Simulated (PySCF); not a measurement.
For rock-salt MgO, PBE (PySCF, GTH pseudopotentials with an all-electron correction, Gaussian basis) gives:

| Quantity | Result |
|---|---|
| equilibrium lattice constant a | 4.257 Å |
| bulk modulus B0 | 149 GPa |
| cohesive energy | 4.97 eV/atom |

Question: What does CCSD in PySCF (local natural orbitals with an MP2 correction, Mg 2s and 2p not correlated, GTH pseudopotentials with an all-electron correction, Gaussian basis) give for the same quantities?

Answer: 
- lattice constant a: 4.226 Å (falls by 0.7 %)
- bulk modulus: 160 GPa (goes up by 7.4 %)
- cohesive energy: 5.13 eV/atom (goes up by 0.16 eV/atom)

For comparison: lattice constant a 4.189 Å (measured, static lattice: zero-point anharmonic expansion removed; as tabulated in Mejia-Rodriguez and Trickey (2018), arXiv:1807.09216); bulk modulus 170 GPa (measured, 0 K value with the zero-point phonon effect removed; as tabulated in Mejia-Rodriguez and Trickey (2018), arXiv:1807.09216); cohesive energy 5.2 eV/atom (measured, static lattice: zero-point vibration energy added, our sources range from 5.19 to 5.27; as tabulated in Mejia-Rodriguez and Trickey (2018), arXiv:1807.09216).

Changes are worked out from the printed values.

Unless a cell is named, each level is at its own relaxed cell (PBE 9.64, CCSD 9.43 Å³/atom).
